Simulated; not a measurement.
In DFT-r²SCAN with PAW potentials, CdSe in the zinc blende structure (F-43m) relaxes to a = 6.133 Å. Se has 4 nearest neighbours from 2.66 Å (tetrahedral); Cd has 4 nearest neighbours from 2.66 Å (tetrahedral). Against the elements it lies at -0.76 eV/atom, with no fitted shifts.

It is gapped at this level: 1.04 eV (direct). The valence maximum lies at Γ and the conduction minimum at Γ. HSE06 on the same cell gives 1.49 eV. Gap from r²SCAN with spin–orbit coupling: 0.92 eV. The electron mass is 0.093 mₑ (isotropic).

An equation-of-state fit gives a bulk modulus of 51.5 GPa. The relaxed-ion elastic constants in GPa are C11 = 63.0, C12 = 45.9, C44 = 22.5. The elastic constants imply a Debye temperature near 182 K. Perturbation theory gives ε∞ = 6.56. Letting the ions move raises it to ε0 = 10.1. Born charges are Se -2.26, Cd +2.26 e. The phonon dispersion is stable (no imaginary branch). Without the LO–TO term the highest mode at Γ lies at 163 cm⁻¹. Bader charges are Se -0.82, Cd +0.82 e.

Measured, for comparison: gap (eV) 1.77 [0 K or low temperature; as given in arXiv:1206.3780] against 1.04 (0.92 with spin–orbit coupling); HSE06 1.49; a (Å) 6.077 [room temperature; as given in arXiv:1206.3780] against 6.133. The calculation is for a static lattice.

Symmetry was held in the r²SCAN relaxation. The references are the lowest solids computed at this level, not always the standard phases. Scalar-relativistic: spin–orbit coupling is off unless named, which matters more the heavier the elements.

Potentials: the later of the program's two PAW sets.
